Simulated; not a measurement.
**Si2H4 (triplet): one geometry, many settings**

Aim: run Si2H4 (triplet) at one geometry under a spread of methods and options, and see what each costs and gives.

The runs use an electronic-structure code, Gaussian basis; the settings change from run to run.

26 further runs of the same task are left out: 10 that didn't finish, 16 set aside as unsound or not needed.

## Step 1: The system

The geometry is a PBE0/def2-TZVP stationary point (not a proven minimum).

6 atoms, charge 0, spin multiplicity 3.

Atoms are counted from 1 here; the program's logs count them from 0.

Bond lengths: Si1–Si2 2.317 Å, Si1–H3 1.489 Å, Si1–H4 1.485 Å, Si1–H5 1.489 Å, Si2–H6 1.492 Å. Angles: Si2–Si1–H3 111.5°, Si2–Si1–H4 106.9°, Si2–Si1–H5 111.5°, H3–Si1–H4 109.1°, H3–Si1–H5 108.6°, H4–Si1–H5 109.1°, Si1–Si2–H6 122.5°.

## Step 2: MP2 on ROHF/6-31G

File in.yaml:

```yaml
crystal:
  periodic: [false, false, false]
  atoms:
    - {symbol: Si, position_ang: [0.000000, -0.042283, 1.106932]}
    - {symbol: Si, position_ang: [0.000000, 0.087730, -1.206301]}
    - {symbol: H, position_ang: [1.209065, -0.747364, 1.613865]}
    - {symbol: H, position_ang: [0.000001, 1.352573, 1.617487]}
    - {symbol: H, position_ang: [-1.209066, -0.747363, 1.613865]}
    - {symbol: H, position_ang: [-0.000001, -1.124200, -2.076363]}
basis:
  gaussian: {orbitals: 6-31G}
magnetization: {spin_polarized: false, initial_magnetization: 2}
correlation: {method: mp2, electrons: valence}
```

On the command line:

```sh
> dft run in.yaml --threads 1 --pin off --events-out ev --progress --plain --max-ram 2393MiB
```

Standard output:

```text
Functional definition: HF
  name "HF"
  cite "Fock, Z. Phys. 61, 126 (1930) doi:10.1007/BF01340294"
  parent pbe
  exchange = exact_x
  correlation = 0
408 factors; integrals over basis functions are off by at most 2.0e-4 eV
mean field evaluation 1: about -15782.0762 eV, gradient 9.1e0 eV
mean field evaluation 2: about -15782.0806 eV, gradient 9.1e0 eV
mean field evaluation 4: about -15783.0023 eV, gradient 5.1e-1 eV
mean field evaluation 8: about -15783.0077 eV, gradient 5.7e-4 eV
mean field -15783.00774127 eV, -580.0148363849 hartree, gradient 2.1e-6 eV, S^2 2.000000; 0 other end points of the search recorded, 0 dependent functions left out
mean field evaluation 16: about -15783.0493 eV, gradient 4.5e-1 eV
10 core orbitals not correlated: weight in the atoms' cores, before any rotation towards them, 1.000 or more for the frozen orbitals, at most 0.000 for the correlated occupied ones
reference -15783.00774127 eV, -580.0148363849 hartree; 7, 5 occupied and 17, 19 virtual orbitals, 408 factors
second order -2.33985599 eV of doubles, -0.02630586 eV of singles
Total energy: -15785.37390312 eV, -580.1017912290 hartree
```

Run time: 0.33 s. Hardware: 1 thread of Arm Neoverse V1, shared host.

## Step 3: MP2 on UHF/cc-pVDZ

Changes to in.yaml since step 2:

```diff
@@ -10,4 +10,5 @@
 basis:
-  gaussian: {orbitals: 6-31G}
-magnetization: {spin_polarized: false, initial_magnetization: 2}
-correlation: {method: mp2, electrons: valence}
+  gaussian: {orbitals: cc-pVDZ}
+magnetization: {spin_polarized: true, initial_magnetization: 2}
+correlation: {method: mp2, electrons: outside_noble_gas}
+output: {forces: true}
```

Launched as before.

Standard output:

```text
Functional definition: HF
  name "HF"
  cite "Fock, Z. Phys. 61, 126 (1930) doi:10.1007/BF01340294"
  parent pbe
  exchange = exact_x
  correlation = 0
539 factors; integrals over basis functions are off by at most 1.1e-3 eV
mean field evaluation 1: about -15784.5243 eV, gradient 8.8e0 eV
mean field evaluation 2: about -15784.5271 eV, gradient 8.8e0 eV
mean field evaluation 4: about -15785.8025 eV, gradient 9.1e-1 eV
mean field evaluation 8: about -15785.8300 eV, gradient 3.1e-3 eV
mean field -15785.82995514 eV, -580.1185508316 hartree, gradient 3.7e-6 eV, S^2 2.011615; 0 other end points of the search recorded, 0 dependent functions left out
10 core orbitals not correlated: weight in the atoms' cores, before any rotation towards them, 1.000 or more for the frozen orbitals, at most 0.000 for the correlated occupied ones
reference -15785.82995514 eV, -580.1185508316 hartree; 7, 5 occupied and 39, 41 virtual orbitals, 539 factors
second order -4.64202684 eV of doubles, -0.00000000 eV of singles
the calculation of the forces begins
Total energy: -15790.47198198 eV, -580.2891421714 hartree
Atom 0 at     0.000000    -0.042283     1.106932 Å, force     0.000000    -0.031534     0.296987 eV/Å
Atom 1 at     0.000000     0.087730    -1.206301 Å, force    -0.000000     0.017665    -0.338063 eV/Å
Atom 2 at     1.209065    -0.747364     1.613865 Å, force     0.021289    -0.014402     0.006903 eV/Å
Atom 3 at     0.000001     1.352573     1.617487 Å, force     0.000000     0.042834     0.020231 eV/Å
Atom 4 at    -1.209066    -0.747363     1.613865 Å, force    -0.021289    -0.014402     0.006903 eV/Å
Atom 5 at    -0.000001    -1.124200    -2.076363 Å, force     0.000000    -0.000161     0.007038 eV/Å
Dipole moment:     0.000000     0.003597     0.031275 e Å
```

Run time: 1.1 s. Hardware: 1 thread of Arm Neoverse V1, shared host.

From the report: ⟨S²⟩ of the determinant 2.012 (pure triplet: 2.00).

## Step 4: CCSD(T) on ROHF/6-31G

Changes to in.yaml since step 3:

```diff
@@ -10,5 +10,6 @@
 basis:
-  gaussian: {orbitals: cc-pVDZ}
-magnetization: {spin_polarized: true, initial_magnetization: 2}
-correlation: {method: mp2, electrons: outside_noble_gas}
+  gaussian: {orbitals: 6-31G, point_charges: [{charge: 0.50, position_ang: [5.383, -0.909, 0.046]}]}
+magnetization: {spin_polarized: false, initial_magnetization: 2}
+correlation: {method: ccsd_t, electrons: all}
+scf: {lower_state_search: off}
 output: {forces: true}
```

The command is unchanged.

Standard output:

```text
Functional definition: HF
  name "HF"
  cite "Fock, Z. Phys. 61, 126 (1930) doi:10.1007/BF01340294"
  parent pbe
  exchange = exact_x
  correlation = 0
these checks for a lower state are left out or cut short: starts, cluster_reference, orbital_swaps, neighbouring_geometries, increment
408 factors; integrals over basis functions are off by at most 2.0e-4 eV
mean field evaluation 1: about -15782.0898 eV, gradient 9.1e0 eV
mean field evaluation 2: about -15782.0941 eV, gradient 9.1e0 eV
mean field evaluation 4: about -15783.0167 eV, gradient 5.1e-1 eV
mean field evaluation 8: about -15783.0221 eV, gradient 5.7e-4 eV
mean field -15783.02214052 eV, -580.0153655476 hartree, gradient 2.0e-6 eV, S^2 2.000000; 0 other end points of the search recorded, 0 dependent functions left out
reference -15783.02214052 eV, -580.0153655476 hartree; 17, 15 occupied and 17, 19 virtual orbitals, 408 factors
second order -2.53748712 eV of doubles, -0.02634362 eV of singles
cycle   1  -3.12572171 eV  change   -5.6e-1 eV  update   6.6e-2
cycle   2  -3.40297736 eV  change   -2.8e-1 eV  update   2.7e-2
cycle   3  -3.41425086 eV  change   -1.1e-2 eV  update   6.5e-3
cycle   4  -3.41578883 eV  change   -1.5e-3 eV  update   2.2e-3
cycle   5  -3.41565399 eV  change    1.3e-4 eV  update   8.8e-4
cycle   6  -3.41552110 eV  change    1.3e-4 eV  update   2.8e-4
cycle   7  -3.41563389 eV  change   -1.1e-4 eV  update   1.0e-4
cycle   8  -3.41566710 eV  change   -3.3e-5 eV  update   4.0e-5
cycle   9  -3.41564354 eV  change    2.4e-5 eV  update   1.3e-5
cycle  10  -3.41564740 eV  change   -3.9e-6 eV  update   4.6e-6
cycle  11  -3.41564706 eV  change    3.4e-7 eV  update   1.7e-6
perturbative correction -0.05465816 eV, -0.0020086502 hartree
the calculation of the forces begins
Total energy: -15786.49244574 eV, -580.1428969122 hartree
Atom 0 at     0.000000    -0.042283     1.106932 Å, force    -0.175242     0.012645     0.224376 eV/Å
Atom 1 at     0.000000     0.087730    -1.206301 Å, force     0.033594     0.436828    -0.516974 eV/Å
Atom 2 at     1.209065    -0.747364     1.613865 Å, force     0.497526    -0.259451     0.208797 eV/Å
Atom 3 at     0.000001     1.352573     1.617487 Å, force     0.040130     0.479223     0.225359 eV/Å
Atom 4 at    -1.209066    -0.747363     1.613865 Å, force    -0.382888    -0.247789     0.181266 eV/Å
Atom 5 at    -0.000001    -1.124200    -2.076363 Å, force    -0.004058    -0.422544    -0.320992 eV/Å
Dipole moment:    -0.086421     0.008593     0.050617 e Å
Checks for a lower state left out: starts, cluster_reference, orbital_swaps, neighbouring_geometries, increment
```

It took 7 s on 1 thread of Arm Neoverse V1, shared host.

From the report: correlation -3.4703 eV; T1 0.009; largest double amplitude 0.03.

## Step 5: BCCD(T) on ROHF/6-31G*

Changes to in.yaml since step 4:

```diff
@@ -10,6 +10,5 @@
 basis:
-  gaussian: {orbitals: 6-31G, point_charges: [{charge: 0.50, position_ang: [5.383, -0.909, 0.046]}]}
+  gaussian: {orbitals: "6-31G*"}
 magnetization: {spin_polarized: false, initial_magnetization: 2}
-correlation: {method: ccsd_t, electrons: all}
-scf: {lower_state_search: off}
-output: {forces: true}
+correlation: {method: bccd_t, electrons: valence}
+scf: {omitted_lower_state_checks: [cluster_reference]}
```

Same command.

Standard output:

```text
Functional definition: HF
  name "HF"
  cite "Fock, Z. Phys. 61, 126 (1930) doi:10.1007/BF01340294"
  parent pbe
  exchange = exact_x
  correlation = 0
these checks for a lower state are left out or cut short: cluster_reference
458 factors; integrals over basis functions are off by at most 1.1e-3 eV
mean field evaluation 1: about -15783.5956 eV, gradient 1.1e1 eV
mean field evaluation 2: about -15783.6282 eV, gradient 1.1e1 eV
mean field evaluation 4: about -15784.8132 eV, gradient 7.3e-1 eV
mean field evaluation 8: about -15784.8222 eV, gradient 2.3e-1 eV
mean field -15784.82322990 eV, -580.0815543614 hartree, gradient 5.0e-6 eV, S^2 2.000000; 0 other end points of the search recorded, 0 dependent functions left out
10 core orbitals not correlated: weight in the atoms' cores, before any rotation towards them, 1.000 or more for the frozen orbitals, at most 0.000 for the correlated occupied ones
reference -15784.82322990 eV, -580.0815543614 hartree; 7, 5 occupied and 29, 31 virtual orbitals, 458 factors
second order -3.60814447 eV of doubles, -0.04006812 eV of singles
cycle   1  -4.37126330 eV  change   -7.2e-1 eV  update   7.1e-2
cycle   2  -4.65087266 eV  change   -2.8e-1 eV  update   2.9e-2
cycle   3  -4.66531827 eV  change   -1.4e-2 eV  update   9.3e-3
cycle   4  -4.66146590 eV  change    3.9e-3 eV  update   3.6e-3
cycle   5  -4.66065603 eV  change    8.1e-4 eV  update   1.7e-3
cycle   6  -4.66059499 eV  change    6.1e-5 eV  update   5.9e-4
cycle   7  -4.66080926 eV  change   -2.1e-4 eV  update   2.8e-4
cycle   8  -4.66088972 eV  change   -8.0e-5 eV  update   1.2e-4
cycle   9  -4.66082007 eV  change    7.0e-5 eV  update   5.0e-5
cycle  10  -4.66082274 eV  change   -2.7e-6 eV  update   1.6e-5
cycle  11  -4.66082164 eV  change    1.1e-6 eV  update   5.7e-6
perturbative correction -0.12950028 eV, -0.0047590475 hartree
Total energy: -15789.61355183 eV, -580.2575954451 hartree
Checks for a lower state left out: cluster_reference
```

It took 1.3 s on 1 thread of Arm Neoverse V1, shared host.

From the report: correlation -4.7903 eV; largest double amplitude 0.03.

## Step 6: HF/6-31G

Changes to in.yaml since step 5:

```diff
@@ -10,5 +10,5 @@
 basis:
-  gaussian: {orbitals: "6-31G*"}
-magnetization: {spin_polarized: false, initial_magnetization: 2}
-correlation: {method: bccd_t, electrons: valence}
-scf: {omitted_lower_state_checks: [cluster_reference]}
+  gaussian: {orbitals: 6-31G}
+magnetization: {spin_polarized: true, initial_magnetization: 2}
+hamiltonian: {xc: hf}
+output: {forces: true, orbitals: {seedname: orbitals}}
```

Same command.

Standard output:

```text
Functional definition: HF
  name "HF"
  cite "Fock, Z. Phys. 61, 126 (1930) doi:10.1007/BF01340294"
  parent pbe
  exchange = exact_x
  correlation = 0
408 factors; integrals over basis functions are off by at most 2.0e-4 eV
mean field evaluation 1: about -15782.0917 eV, gradient 7.3e0 eV
mean field evaluation 2: about -15782.0966 eV, gradient 7.3e0 eV
mean field evaluation 4: about -15783.0269 eV, gradient 8.9e-1 eV
mean field evaluation 8: about -15783.0572 eV, gradient 1.0e-4 eV
mean field -15783.05765329 eV, -580.0166706176 hartree, gradient 4.9e-5 eV, S^2 2.009792; 0 other end points of the search recorded, 0 dependent functions left out
the calculation of the forces begins
reference -15783.05765329 eV, -580.0166706176 hartree; 17, 15 occupied and 17, 19 virtual orbitals, 408 factors
Total energy: -15783.05765329 eV, -580.0166706176 hartree
Atom 0 at     0.000000    -0.042283     1.106932 Å, force     0.000000    -0.011728     0.380528 eV/Å
Atom 1 at     0.000000     0.087730    -1.206301 Å, force    -0.000000     0.018875    -0.509561 eV/Å
Atom 2 at     1.209065    -0.747364     1.613865 Å, force     0.065863    -0.034201     0.033035 eV/Å
Atom 3 at     0.000001     1.352573     1.617487 Å, force     0.000000     0.087635     0.093402 eV/Å
Atom 4 at    -1.209066    -0.747363     1.613865 Å, force    -0.065863    -0.034201     0.033035 eV/Å
Atom 5 at    -0.000001    -1.124200    -2.076363 Å, force    -0.000000    -0.026381    -0.030440 eV/Å
Dipole moment:     0.000000     0.020871     0.046705 e Å
```

Run time: 0.45 s. Hardware: 1 thread of Arm Neoverse V1, shared host.

From the report: ⟨S²⟩ of the determinant 2.010 (pure triplet: 2.00).

(Part 1 of 2 ends here.)
